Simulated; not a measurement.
### Question
Sn (diamond, Fd-3m) is relaxed with DFT-PBEsol with PAW potentials. What lattice parameters of the conventional cell result?

### Answer
a = 6.541 Å.

Measured, for comparison: gap (eV) 0.00 [temperature not stated; as given in arXiv:1807.05623] against 0.00 (no spin–orbit coupling); a (Å) 6.477 [static lattice; 0 K; as given in Daniel Mejia-Rodriguez, S. B. Trickey, Physical review. B. (2018), arXiv:1807.09216] against 6.541. The calculation is for a static lattice.

This is a known low-temperature phase of the composition, computed here at zero pressure and temperature. The cell was relaxed with PBEsol under the symmetry of its start; whether a distortion lowers the energy is not shown. Scalar-relativistic: spin–orbit coupling is off unless named, which matters more the heavier the elements.

Potentials: the later of the program's two PAW sets.
